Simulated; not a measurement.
# CH4Al (doublet): one geometry, many settings at a displaced geometry (v1)

Aim: run CH4Al (doublet) at one geometry under a spread of methods and options, and see what each costs and gives.

Method: the settings change from run to run; program: unnamed code, Gaussian basis.

20 further runs of the same task are left out: 1 for a mislabelled method, 8 that didn't finish, 11 set aside as unsound or not needed.

## 1. The geometry

The geometry is a PBE0/def2-TZVP stationary point (not a proven minimum) with its atoms shifted at random (size 0.040 Å).

6 atoms, charge 0, spin multiplicity 2.

Atoms are counted from 1 here; the program's logs count them from 0.

Bond lengths: Al1–C2 1.975 Å, Al1–H3 1.618 Å, C2–H4 1.102 Å, C2–H5 1.048 Å, C2–H6 1.131 Å. Angles: C2–Al1–H3 115.6°, Al1–C2–H4 115.3°, Al1–C2–H5 113.8°, Al1–C2–H6 109.9°, H4–C2–H5 109.9°, H4–C2–H6 104.4°, H5–C2–H6 102.3°.

As a file:

```xyz
6

Al    0.0035   -0.0958    0.6981
C     0.0027    0.0709   -1.2699
H     0.0507    1.2984    1.5188
H    -0.0521   -0.8804   -1.8226
H     0.7862    0.6576   -1.6451
H    -0.9115    0.6445   -1.6079
```

## 2. HF/STO-3G

Contents of in.yaml:

```yaml
crystal:
  periodic: [false, false, false]
  atoms:
    - {symbol: Al, position_ang: [0.003533, -0.095802, 0.698137]}
    - {symbol: C, position_ang: [0.002700, 0.070869, -1.269855]}
    - {symbol: H, position_ang: [0.050664, 1.298389, 1.518808]}
    - {symbol: H, position_ang: [-0.052113, -0.880443, -1.822585]}
    - {symbol: H, position_ang: [0.786214, 0.657554, -1.645060]}
    - {symbol: H, position_ang: [-0.911499, 0.644535, -1.607875]}
basis:
  gaussian: {orbitals: STO-3G, fitting: {mean_field: def2-universal-jkfit}}
magnetization: {spin_polarized: true, initial_magnetization: 1}
hamiltonian: {xc: hf}
output: {orbitals: {seedname: orbitals}}
```

The run is started by

```bash
$ dft run in.yaml --threads 1 --pin off --events-out ev --progress --plain --max-ram 2393MiB
```

The log of the run:

```text
Functional definition: HF
  name "HF"
  cite "Fock, Z. Phys. 61, 126 (1930) doi:10.1007/BF01340294"
  parent pbe
  exchange = exact_x
  correlation = 0
275 factors; integrals over basis functions are off by at most 7.0e-3 eV
mean field evaluation 1: about -7581.9026 eV, gradient 9.1e0 eV
mean field evaluation 2: about -7582.8820 eV, gradient 3.0e0 eV
mean field evaluation 4: about -7583.0748 eV, gradient 4.6e-1 eV
mean field -7583.08133696 eV, -278.6730991362 hartree, gradient 1.5e-5 eV, S^2 0.755239; 0 other end points of the search recorded, 0 dependent functions left out
reference -7583.08133696 eV, -278.6730991362 hartree; 12, 11 occupied and 6, 7 virtual orbitals, 275 factors
Total energy: -7583.08133696 eV, -278.6730991362 hartree
```

It took 0.06 s on 1 thread of Arm Neoverse V2, shared host.

From the report: ⟨S²⟩ of the determinant 0.755 (pure doublet: 0.75).

## 3. MP2 on ROHF/cc-pVDZ

Edit in.yaml of step 2 so:

```diff
@@ -10,5 +10,5 @@
 basis:
-  gaussian: {orbitals: STO-3G, fitting: {mean_field: def2-universal-jkfit}}
-magnetization: {spin_polarized: true, initial_magnetization: 1}
-hamiltonian: {xc: hf}
-output: {orbitals: {seedname: orbitals}}
+  gaussian: {orbitals: cc-pVDZ, fitting: {mean_field: def2-universal-jkfit}}
+magnetization: {spin_polarized: false, initial_magnetization: 1}
+correlation: {method: mp2, electrons: valence}
+output: {forces: true}
```

Same command.

The log of the run, shortened:

```text
Functional definition: HF
  name "HF"
  cite "Fock, Z. Phys. 61, 126 (1930) doi:10.1007/BF01340294"
  parent pbe
[...]
275 factors; integrals over basis functions are off by at most 4.1e-1 eV
[...]
mean field -7675.48844016 eV, -282.0689975428 hartree, gradient 1.5e-6 eV, S^2 0.750000; 0 other end points of the search recorded, 0 dependent functions left out
6 core orbitals not correlated: weight in the atoms' cores, before any rotation towards them, 1.000 or more for the frozen orbitals, at most 0.000 for the correlated occupied ones
reference -7675.48844016 eV, -282.0689975428 hartree; 6, 5 occupied and 40, 41 virtual orbitals, 275 factors
second order -5.43958954 eV of doubles, -0.01384827 eV of singles
[...]
Total energy: -7680.94187796 eV, -282.2694076855 hartree
Atom 0 at     0.003533    -0.095802     0.698137 Å, force    -0.007547     0.292487     0.165091 eV/Å
Atom 1 at     0.002700     0.070869    -1.269855 Å, force    -2.497639    -0.766065     0.055658 eV/Å
Atom 2 at     0.050664     1.298389     1.518808 Å, force     0.004647    -0.191985    -0.014169 eV/Å
Atom 3 at    -0.052113    -0.880443    -1.822585 Å, force     0.195641    -0.071736     0.024533 eV/Å
Atom 4 at     0.786214     0.657554    -1.645060 Å, force     1.947977     1.088241    -0.689730 eV/Å
Atom 5 at    -0.911499     0.644535    -1.607875 Å, force     0.356921    -0.350941     0.458617 eV/Å
Dipole moment:    -0.002483    -0.093868    -0.109262 e Å
```

Wall time 0.33 s (1 thread of Arm Neoverse V2, shared host).

## 4. MP2 on ROHF/cc-pVDZ

Edit in.yaml of step 3 so:

```diff
@@ -10,5 +10,5 @@
 basis:
-  gaussian: {orbitals: cc-pVDZ, fitting: {mean_field: def2-universal-jkfit}}
+  gaussian: {orbitals: cc-pVDZ, point_charges: [{charge: 0.50, position_ang: [4.129, 0.278, 0.295]}]}
 magnetization: {spin_polarized: false, initial_magnetization: 1}
-correlation: {method: mp2, electrons: valence}
+correlation: {method: mp2, electrons: outside_noble_gas}
 output: {forces: true}
```

Same command.

The log of the run, shortened:

```text
Functional definition: HF
  name "HF"
  cite "Fock, Z. Phys. 61, 126 (1930) doi:10.1007/BF01340294"
  parent pbe
[...]
484 factors; integrals over basis functions are off by at most 1.0e-3 eV
[...]
mean field -7675.41005759 eV, -282.0661170366 hartree, gradient 1.7e-6 eV, S^2 0.750000; 0 other end points of the search recorded, 0 dependent functions left out
[...]
6 core orbitals not correlated: weight in the atoms' cores, before any rotation towards them, 1.000 or more for the frozen orbitals, at most 0.000 for the correlated occupied ones
reference -7675.41005759 eV, -282.0661170366 hartree; 6, 5 occupied and 40, 41 virtual orbitals, 484 factors
second order -5.45599875 eV of doubles, -0.01425338 eV of singles
[...]
Total energy: -7680.88030972 eV, -282.2671450944 hartree
Atom 0 at     0.003533    -0.095802     0.698137 Å, force    -0.087576     0.268514     0.168698 eV/Å
Atom 1 at     0.002700     0.070869    -1.269855 Å, force    -2.505157    -0.808742     0.116162 eV/Å
Atom 2 at     0.050664     1.298389     1.518808 Å, force     0.027930    -0.189707    -0.027120 eV/Å
Atom 3 at    -0.052113    -0.880443    -1.822585 Å, force     0.195239    -0.067748     0.025370 eV/Å
Atom 4 at     0.786214     0.657554    -1.645060 Å, force     1.935576     1.130985    -0.735029 eV/Å
Atom 5 at    -0.911499     0.644535    -1.607875 Å, force     0.393365    -0.342648     0.453191 eV/Å
Dipole moment:    -0.168921    -0.098178    -0.118561 e Å
```

It took 0.66 s on 1 thread of Arm Neoverse V2, shared host.

## 5. CCSD on ROHF/cc-pVDZ

Edit in.yaml of step 4 so:

```diff
@@ -10,5 +10,5 @@
 basis:
-  gaussian: {orbitals: cc-pVDZ, point_charges: [{charge: 0.50, position_ang: [4.129, 0.278, 0.295]}]}
+  gaussian: {orbitals: cc-pVDZ}
 magnetization: {spin_polarized: false, initial_magnetization: 1}
-correlation: {method: mp2, electrons: outside_noble_gas}
-output: {forces: true}
+correlation: {method: ccsd, electrons: outside_noble_gas}
+scf: {omitted_lower_state_checks: [cluster_reference]}
```

Launched as before.

The log of the run, shortened:

```text
Functional definition: HF
  name "HF"
  cite "Fock, Z. Phys. 61, 126 (1930) doi:10.1007/BF01340294"
  parent pbe
[...]
484 factors; integrals over basis functions are off by at most 1.0e-3 eV
[...]
mean field -7675.48774538 eV, -282.0689720104 hartree, gradient 2.2e-6 eV, S^2 0.750000; 0 other end points of the search recorded, 0 dependent functions left out
6 core orbitals not correlated: weight in the atoms' cores, before any rotation towards them, 1.000 or more for the frozen orbitals, at most 0.000 for the correlated occupied ones
reference -7675.48774538 eV, -282.0689720104 hartree; 6, 5 occupied and 40, 41 virtual orbitals, 484 factors
second order -5.44756629 eV of doubles, -0.01385088 eV of singles
cycle   1  -6.06020118 eV  change   -6.0e-1 eV  update   6.0e-2
[...]
cycle  10  -6.31335886 eV  change   -3.7e-6 eV  update   1.2e-5
Total energy: -7681.80110424 eV, -282.3009836690 hartree
Checks for a lower state left out: cluster_reference
```

It took 0.75 s on 1 thread of Arm Neoverse V2, shared host.

From the report: correlation -6.3134 eV; T1 0.015; largest double amplitude 0.03.

## 6. HF/cc-pVDZ

Edit in.yaml of step 5 so:

```diff
@@ -10,5 +10,6 @@
 basis:
-  gaussian: {orbitals: cc-pVDZ}
-magnetization: {spin_polarized: false, initial_magnetization: 1}
-correlation: {method: ccsd, electrons: outside_noble_gas}
-scf: {omitted_lower_state_checks: [cluster_reference]}
+  gaussian: {orbitals: cc-pVDZ, fitting: {mean_field: def2-universal-jkfit}}
+magnetization: {spin_polarized: true, initial_magnetization: 1}
+hamiltonian: {xc: hf}
+accuracy: high
+output: {forces: true, orbitals: {seedname: orbitals}}
```

The command is unchanged.

The log of the run, shortened:

```text
Functional definition: HF
  name "HF"
  cite "Fock, Z. Phys. 61, 126 (1930) doi:10.1007/BF01340294"
  parent pbe
[...]
275 factors; integrals over basis functions are off by at most 4.1e-1 eV
[...]
mean field -7675.51343634 eV, -282.0699161355 hartree, gradient 2.3e-8 eV, S^2 0.753746; 0 other end points of the search recorded, 0 dependent functions left out
[...]
reference -7675.51343634 eV, -282.0699161355 hartree; 12, 11 occupied and 40, 41 virtual orbitals, 275 factors
Total energy: -7675.51343634 eV, -282.0699161355 hartree
Atom 0 at     0.003533    -0.095802     0.698137 Å, force    -0.004563     0.281657     0.169006 eV/Å
Atom 1 at     0.002700     0.070869    -1.269855 Å, force    -2.527546    -0.639791    -0.351810 eV/Å
Atom 2 at     0.050664     1.298389     1.518808 Å, force     0.005142    -0.186571    -0.007499 eV/Å
Atom 3 at    -0.052113    -0.880443    -1.822585 Å, force     0.242167     0.200759     0.189722 eV/Å
Atom 4 at     0.786214     0.657554    -1.645060 Å, force     1.707885     0.850436    -0.561438 eV/Å
Atom 5 at    -0.911499     0.644535    -1.607875 Å, force     0.576914    -0.506490     0.562018 eV/Å
Dipole moment:     0.001234    -0.112108    -0.090506 e Å
```

It took 0.21 s on 1 thread of Arm Neoverse V2, shared host.

From the report: ⟨S²⟩ of the determinant 0.754 (pure doublet: 0.75).

## 7. NEVPT2(3,5)/STO-3G

Edit in.yaml of step 6 so:

```diff
@@ -10,6 +10,5 @@
 basis:
-  gaussian: {orbitals: cc-pVDZ, fitting: {mean_field: def2-universal-jkfit}}
-magnetization: {spin_polarized: true, initial_magnetization: 1}
-hamiltonian: {xc: hf}
-accuracy: high
-output: {forces: true, orbitals: {seedname: orbitals}}
+  gaussian: {orbitals: STO-3G}
+magnetization: {spin_polarized: false, initial_magnetization: 1}
+correlation: {method: sc_nevpt2, electrons: outside_noble_gas, active_space: {window: {electrons: 3, orbitals: 5}}}
+scf: {lower_state_search: off}
```

The command is unchanged.

The log of the run, shortened:

```text
Functional definition: HF
  name "HF"
  cite "Fock, Z. Phys. 61, 126 (1930) doi:10.1007/BF01340294"
  parent pbe
[...]
211 factors; integrals over basis functions are off by at most 8.2e-5 eV
[...]
mean field -7583.04248788 eV, -278.6716714589 hartree, gradient 1.7e-6 eV, S^2 0.750000; 0 other end points of the search recorded, 0 dependent functions left out
reference -7583.04248788 eV, -278.6716714589 hartree; 12, 11 occupied and 6, 7 virtual orbitals, 211 factors
state -7583.59418988 eV, -278.6919461332 hartree
state -7583.59418988 eV, -278.6919461332 hartree; corrected -7585.23505207 eV, -278.7522467068 hartree
Total energy: -7585.23505207 eV, -278.7522467068 hartree
Checks for a lower state left out: stability, starts, cluster_reference, orbital_swaps, neighbouring_geometries, increment
```

Wall time 0.09 s (1 thread of Arm Neoverse V2, shared host).

From the report: 50 determinants; active occupations 1.97, 1.00, 0.03, 0.01, 0.00.

## 8. All runs side by side

Where basis and cores are those of an earlier UCCSDT(Q)/cc-pVDZ run (-7681.9907 eV), and the state is the same kind, the miss against it is given.

| level | correlated | functions | energy (eV) | from UCCSDT(Q) (meV) | time |
| --- | --- | --- | --- | --- | --- |
| HF/STO-3G |  | 18 | -7583.0813 |  | 0.06 s |
| MP2 on ROHF/cc-pVDZ | valence | 52 | -7680.9419 | 1048.8 | 0.33 s |
| MP2 on ROHF/cc-pVDZ (beside a point charge) | outside noble gas | 52 | -7680.8803 |  | 0.66 s |
| CCSD on ROHF/cc-pVDZ | outside noble gas | 52 | -7681.8011 | 189.6 | 0.75 s |
| HF/cc-pVDZ |  | 52 | -7675.5134 | 6477.2 | 0.21 s |
| NEVPT2(3,5)/STO-3G | outside noble gas | 18 | -7585.2351 |  | 0.09 s |

## 9. Outcome

```
quantity                         value
    runs                             6
quickest             HF/STO-3G, 0.06 s
 slowest  CCSD on ROHF/cc-pVDZ, 0.75 s
```

Total energies in different bases, with other cores or another treatment of relativity can't be set against each other. CCSD on ROHF/cc-pVDZ took 12 times as long as HF/STO-3G; the jobs differ in more than the method. Among the correlated runs with a miss given, it spans +190 to +1049 meV. Hartree-Fock, CASSCF and CASCI lack dynamic correlation by design.
